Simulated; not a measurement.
# C₂H₃Cl₂N: a spread of methods and bases, part 2 of 2

Gaussian basis; the settings change from run to run. The steps go on from the part before.

### 7 SPW92/6-31G

Set apart from the defaults: finite nuclei, the search for lower states set to light.

Input file in.yaml:

```yaml
crystal:
  periodic: [false, false, false]
  atoms:
    - {symbol: C, position_ang: [-0.534934, -0.553587, 0.817044]}
    - {symbol: N, position_ang: [-0.039262, 0.671404, 0.259165]}
    - {symbol: C, position_ang: [0.576288, 0.741929, -0.809938]}
    - {symbol: Cl, position_ang: [0.981714, -0.587546, -1.871194]}
    - {symbol: Cl, position_ang: [1.142909, 2.247292, -1.420577]}
    - {symbol: H, position_ang: [-0.311487, -1.437467, 0.213161]}
    - {symbol: H, position_ang: [-0.106729, -0.676359, 1.814438]}
    - {symbol: H, position_ang: [-1.616398, -0.462769, 0.942102]}
basis:
  gaussian: {orbitals: 6-31G, nuclear_model: gaussian}
hamiltonian: {xc: {name: SPW92}}
scf: {lower_state_search: light}
output: {forces: true}
```

On the command line:

```console
$ dft run in.yaml --threads 2 --pin off --events-out ev --progress --plain --max-ram 4352MiB
```

The log of the run:

```text
Functional definition: SPW92
  name "SPW92"
  cite "Dirac, Proc. Camb. Phil. Soc. 26, 376 (1930) doi:10.1017/S0305004100016108"
  cite "Slater, Phys. Rev. 81, 385 (1951) doi:10.1103/PhysRev.81.385"
  cite "Perdew & Wang, Phys. Rev. B 45, 13244 (1992) doi:10.1103/PhysRevB.45.13244"
  exchange = slater_x
  correlation = pw_c
764 factors; integrals over basis functions are off by at most 1.9e-4 eV
mean field evaluation 1: about -28533.6562 eV, gradient 5.8e1 eV
mean field evaluation 2: about -28465.6452 eV, gradient 1.5e2 eV
mean field evaluation 4: about -28541.1744 eV, gradient 1.1e1 eV
mean field evaluation 8: about -28541.5041 eV, gradient 3.9e-2 eV
mean field evaluation 16: about -28541.4918 eV, gradient 2.8e-5 eV
mean field -28541.49183355 eV, -1048.8804787650 hartree, gradient 2.8e-5 eV, S^2 0.000000; 0 other end points of the search recorded, 0 dependent functions left out
the calculation of the forces begins
reference -28541.49185562 eV, -1048.8804795759 hartree; 28, 28 occupied and 31, 31 virtual orbitals, 764 factors
Total energy: -28541.49185562 eV, -1048.8804795759 hartree
Atom 0 at    -0.534934    -0.553587     0.817044 Å, force    -0.033136     0.415440     0.167780 eV/Å
Atom 1 at    -0.039262     0.671404     0.259165 Å, force    -0.549134    -0.375760     0.872056 eV/Å
Atom 2 at     0.576288     0.741929    -0.809938 Å, force    -0.222742     0.365536     0.488461 eV/Å
Atom 3 at     0.981714    -0.587546    -1.871194 Å, force     0.409268    -1.421208    -1.090699 eV/Å
Atom 4 at     1.142909     2.247292    -1.420577 Å, force     0.593059     1.542601    -0.647985 eV/Å
Atom 5 at    -0.311487    -1.437467     0.213161 Å, force     0.099310    -0.402008    -0.272274 eV/Å
Atom 6 at    -0.106729    -0.676359     1.814438 Å, force     0.132094    -0.102423     0.403308 eV/Å
Atom 7 at    -1.616398    -0.462769     0.942102 Å, force    -0.428719    -0.022177     0.079354 eV/Å
Dipole moment:    -0.175486    -0.341728     0.220190 e Å
```

Run time: 1.3 s. Hardware: 2 threads of AMD EPYC 7R43, shared host.

Largest force 1.838 eV/Å, dipole 2.13 D.

### 8 RPA/def2-TZVPP

Set apart from the defaults: charge -1, multiplicity 2, restricted open-shell orbitals, atoms shaken by 0.03 Å.

Input file in.yaml:

```yaml
crystal:
  periodic: [false, false, false]
  atoms:
    - {symbol: C, position_ang: [-0.537296, -0.541068, 0.796428]}
    - {symbol: N, position_ang: [-0.045620, 0.651867, 0.308550]}
    - {symbol: C, position_ang: [0.588376, 0.774882, -0.857940]}
    - {symbol: Cl, position_ang: [0.993488, -0.592558, -1.883552]}
    - {symbol: Cl, position_ang: [1.175589, 2.239831, -1.398340]}
    - {symbol: H, position_ang: [-0.287951, -1.408546, 0.284747]}
    - {symbol: H, position_ang: [-0.125632, -0.660401, 1.805428]}
    - {symbol: H, position_ang: [-1.634420, -0.464304, 0.912091]}
basis:
  gaussian: {orbitals: def2-TZVPP}
total_charge: -1
magnetization: {spin_polarized: false, initial_magnetization: 1}
hamiltonian: {xc: {name: PBE}}
correlation: {method: rpa}
```

Same command.

The log of the run:

```text
Functional definition: PBE
  name "PBE"
  cite "Perdew, Burke & Ernzerhof, Phys. Rev. Lett. 77, 3865 (1996) doi:10.1103/PhysRevLett.77.3865"
  parent pbe
  parameter kappa = 0.804
  parameter beta = 0.06672455060314922
  exchange = pbe_x(kappa = kappa, mu = beta*pi^2/3)
  correlation = pbe_c(beta = beta)
1315 factors; integrals over basis functions are off by at most 1.1e-3 eV
mean field evaluation 1: about -28634.9387 eV, gradient 6.1e1 eV
mean field evaluation 2: about -28634.9331 eV, gradient 6.1e1 eV
mean field evaluation 4: about -28637.2269 eV, gradient 4.4e1 eV
mean field evaluation 8: about -28643.9750 eV, gradient 2.5e0 eV
mean field evaluation 16: about -28643.9966 eV, gradient 6.0e-3 eV
mean field evaluation 32: about -28643.9939 eV, gradient 1.6e-1 eV
mean field evaluation 64: about -28643.6734 eV, gradient 9.8e0 eV
mean field -28643.99659740 eV, -1052.6474593561 hartree, gradient 4.9e-6 eV, S^2 0.750000; 6 other end points of the search recorded, 0 dependent functions left out
13 core orbitals not correlated: weight in the atoms' cores, before any rotation towards them, 1.000 or more for the frozen orbitals, at most 0.000 for the correlated occupied ones
reference -28594.84965342 eV, -1050.8413424780 hartree; 16, 15 occupied and 190, 191 virtual orbitals, 1315 factors
Total energy: -28635.38862145 eV, -1052.3311220746 hartree
```

Wall time 38 s (2 threads of AMD EPYC 7R43, shared host); peak memory 0.74 GiB.

### 9 B97/def2-TZVPP

Options: relativity set to none.

Input file in.yaml:

```yaml
crystal:
  periodic: [false, false, false]
  atoms:
    - {symbol: C, position_ang: [-0.534934, -0.553587, 0.817044]}
    - {symbol: N, position_ang: [-0.039262, 0.671404, 0.259165]}
    - {symbol: C, position_ang: [0.576288, 0.741929, -0.809938]}
    - {symbol: Cl, position_ang: [0.981714, -0.587546, -1.871194]}
    - {symbol: Cl, position_ang: [1.142909, 2.247292, -1.420577]}
    - {symbol: H, position_ang: [-0.311487, -1.437467, 0.213161]}
    - {symbol: H, position_ang: [-0.106729, -0.676359, 1.814438]}
    - {symbol: H, position_ang: [-1.616398, -0.462769, 0.942102]}
basis:
  gaussian: {orbitals: def2-TZVPP}
hamiltonian: {xc: {name: B97}, pseudopotentials: {relativity: none}}
```

Launched as before.

The log of the run:

```text
Functional definition: B97
  name "B97"
  cite "Becke, J. Chem. Phys. 107, 8554 (1997) doi:10.1063/1.475007"
  parameter cx = 0.1943
  parameter cx0 = 0.8094
  parameter cx1 = 0.5073
  parameter cx2 = 0.7481
  parameter css0 = 0.1737
  parameter css1 = 2.3487
  parameter css2 = -2.4868
  parameter cos0 = 0.9454
  parameter cos1 = 0.7471
  parameter cos2 = -4.5961
  exchange = spin_sum(e_x_unif_s*poly(b97_u_x, cx0, cx1, cx2)) + cx*exact_x
  correlation = spin_sum(e_c_pw_same_spin*poly(b97_u_same, css0, css1, css2))
      + integral(e_c_pw_opposite_spin*poly(b97_u_opposite, cos0, cos1, cos2))
1318 factors; their error is unknown
mean field evaluation 1: about -28646.6959 eV, gradient 6.2e1 eV
mean field evaluation 2: about -28611.1625 eV, gradient 1.3e2 eV
mean field evaluation 4: about -28654.9213 eV, gradient 1.2e1 eV
mean field evaluation 8: about -28655.2125 eV, gradient 7.1e-2 eV
mean field evaluation 16: about -28655.2599 eV, gradient 5.3e-5 eV
mean field -28655.25991739 eV, -1053.0613787314 hartree, gradient 5.3e-5 eV, S^2 0.000000; 0 other end points of the search recorded, 0 dependent functions left out
reference -28655.25993961 eV, -1053.0613795477 hartree; 28, 28 occupied and 191, 191 virtual orbitals, 1318 factors
Total energy: -28655.25993961 eV, -1053.0613795477 hartree
```

Run time: 9.5 s. Hardware: 2 threads of AMD EPYC 7R43, shared host.

### 10 r2SCAN50/def2-TZVP

This run has atoms shaken by 0.08 Å, D4 dispersion.

Input file in.yaml:

```yaml
crystal:
  periodic: [false, false, false]
  atoms:
    - {symbol: C, position_ang: [-0.500580, -0.551710, 0.699073]}
    - {symbol: N, position_ang: [-0.150781, 0.558845, 0.296398]}
    - {symbol: C, position_ang: [0.539586, 0.735674, -0.707327]}
    - {symbol: Cl, position_ang: [0.906017, -0.584619, -1.893763]}
    - {symbol: Cl, position_ang: [1.115800, 2.247572, -1.336334]}
    - {symbol: H, position_ang: [-0.308120, -1.511832, 0.279331]}
    - {symbol: H, position_ang: [-0.223388, -0.691410, 1.821864]}
    - {symbol: H, position_ang: [-1.630332, -0.690124, 0.828814]}
basis:
  gaussian: {orbitals: def2-TZVP}
hamiltonian: {xc: {name: r2SCAN50}, dispersion: d4}
output: {forces: true}
```

Same command.

The log of the run:

```text
Functional definition: r2SCAN50
  name "r2SCAN50"
  cite "Bursch, Neugebauer, Ehlert & Grimme, J. Chem. Phys. 156, 134105 (2022) doi:10.1063/5.0086040"
  cite "Furness, Kaplan, Ning, Perdew & Sun, J. Phys. Chem. Lett. 11, 8208 (2020) doi:10.1021/acs.jpclett.0c02405"
  cite "Furness, Kaplan, Ning, Perdew & Sun, J. Phys. Chem. Lett. 11, 9248 (2020) doi:10.1021/acs.jpclett.0c03077"
  parent r2scan
  parameter a = 0.5
  parameter k0 = 0.174
  parameter k1 = 0.065
  parameter a1 = 4.9479
  exchange = (1 - a)*r2scan_x(k0 = k0, k1 = k1, a1 = a1) + a*exact_x
  correlation = r2scan_c
1321 factors; their error is unknown
mean field evaluation 1: about -28647.4013 eV, gradient 5.2e1 eV
mean field evaluation 2: about -28641.7426 eV, gradient 7.3e1 eV
mean field evaluation 4: about -28653.0780 eV, gradient 3.6e0 eV
mean field evaluation 8: about -28653.1085 eV, gradient 1.5e-1 eV
mean field evaluation 16: about -28653.2882 eV, gradient 4.0e-4 eV
mean field -28653.28822852 eV, -1052.9889205017 hartree, gradient 3.1e-5 eV, S^2 0.000000; 0 other end points of the search recorded, 0 dependent functions left out
the calculation of the forces begins
reference -28653.28823454 eV, -1052.9889207229 hartree; 28, 28 occupied and 157, 157 virtual orbitals, 1321 factors
Total energy: -28653.35231427 eV, -1052.9912756096 hartree
Atom 0 at    -0.500580    -0.551710     0.699073 Å, force    -5.714394   -10.005715     7.773479 eV/Å
Atom 1 at    -0.150781     0.558845     0.296398 Å, force     4.300372     9.071656    -4.828630 eV/Å
Atom 2 at     0.539586     0.735674    -0.707327 Å, force    -0.057499    -0.050788    -1.636508 eV/Å
Atom 3 at     0.906017    -0.584619    -1.893763 Å, force    -0.079625     0.957360     1.023427 eV/Å
Atom 4 at     1.115800     2.247572    -1.336334 Å, force    -0.480942    -0.868846     0.809228 eV/Å
Atom 5 at    -0.308120    -1.511832     0.279331 Å, force     1.178134    -0.230884    -1.223960 eV/Å
Atom 6 at    -0.223388    -0.691410     1.821864 Å, force    -0.291947     0.258982    -1.723985 eV/Å
Atom 7 at    -1.630332    -0.690124     0.828814 Å, force     1.145902     0.868236    -0.193051 eV/Å
Dipole moment:    -0.097590    -0.182207     0.133340 e Å
```

Wall time 9.5 s (2 threads of AMD EPYC 7R43, shared host).

Largest force 13.899 eV/Å, dipole 1.18 D.

### 11 The runs in one table

| level | charge | multiplicity | geometry | functions | energy (eV) | time |
| --- | --- | --- | --- | --- | --- | --- |
| B3LYP/cc-pVTZ-DK | 0 | 1 | scaled | 200 | -28737.355 | 4.2 s |
| B3LYP/6-31++G** | 0 | 1 | relaxed | 121 | -28657.675 | 3.7 s |
| revPBE/STO-3G | 0 | 1 | relaxed | 36 | -28334.372 | 2.3 s |
| wB97/pcseg-2 | 0 | 1 | relaxed | 200 | -28729.739 | 4.6 s |
| PBE-QIDH/def2-TZVP | -1 | 2 | relaxed | 185 | -28640.556 | 40 s |
| SPW92/6-31G | 0 | 1 | relaxed | 59 | -28541.492 | 1.3 s |
| RPA/def2-TZVPP | -1 | 2 | shaken | 219 | -28635.389 | 38 s |
| B97/def2-TZVPP | 0 | 1 | relaxed | 219 | -28655.260 | 9.5 s |
| r2SCAN50/def2-TZVP | 0 | 1 | shaken | 185 | -28653.352 | 9.5 s |

### 12 Summary of results

What follows sums up all 2 parts.

| quantity | value |
| --- | --- |
| runs | 9 |
| quickest | SPW92/6-31G, 1.3 s |
| slowest | PBE-QIDH/def2-TZVP, 40 s |
| spread of total energies, same state and geometry | 395.4 eV |
| dipole, same state and geometry | 1.70 to 2.13 D |

**Reading.** Run time spans a factor of 30, from SPW92/6-31G to PBE-QIDH/def2-TZVP. The jobs differ in tasks and options as well as level. The totals spread over 395 eV; they can't be compared across methods or bases. Some of these runs are scalar-relativistic and others not, which shifts the totals of all-electron atoms past neon by eV; core potentials, where a basis has them, take the core out of the total altogether. At the PBE0-D4/def2-TZVP geometry and in the same state, runs without warnings or point charges leave forces up to 4.49 eV/Å (revPBE/STO-3G), against 13.9 eV/Å where the atoms were moved. At that geometry and state the dipole changes by 25 % between the lowest and highest value.
